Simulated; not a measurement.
According to plane-wave PAW PBEsol, BAs in the zinc blende structure (F-43m) relaxes to a = 4.768 Å. As has 4 nearest neighbours from 2.06 Å (tetrahedral); B has 4 nearest neighbours from 2.06 Å (tetrahedral). Against the elements it lies at -0.038 eV/atom, with no fitted shifts.

It is gapped at this level: 1.08 eV (indirect). The valence maximum lies at Γ and the conduction minimum on the Γ–X line, 80 % of the way from Γ (6 equivalent valleys). The screened hybrid HSE06 puts the gap at 1.82 eV. Gap from PBEsol with spin–orbit coupling: 1.01 eV. Electrons at the band edge weigh 0.21, 0.21, 1.1 mₑ (principal values).

The bulk modulus is 140 GPa. The relaxed-ion elastic constants in GPa are C11 = 278, C12 = 71.8, C44 = 150. The elastic constants imply a Debye temperature near 680 K. Perturbation theory gives ε∞ = 9.87. Born charges are As +0.49, B -0.49 e.

Measured, for comparison: gap (eV) 1.82 [indirect, absorption edge; room temperature; sources disagree; as given in Joon Sang Kang, Man Li, Huan Wu et al., Applied Physics Letters (2019), arXiv:1911.11281] against 1.08 (1.01 with spin–orbit coupling); HSE06 1.82; a (Å) 4.777 [room temperature; as given in M J Lucero, T M Henderson, G E Scuseria, Journal of Physics Condensed Matter (2012), arXiv:1111.4515] against 4.768; B₀ (GPa) 142 [temperature not stated; as given in PMC11618452 (zinc blende boron arsenide), quoting Tian et al.] against 140. The calculation is for a static lattice.

Symmetry was held in the PBEsol relaxation. The references are the lowest solids computed at this level, not always the standard phases. Scalar-relativistic: spin–orbit coupling is off unless named, which matters more the heavier the elements.

Potentials: the later of the program's two PAW sets.
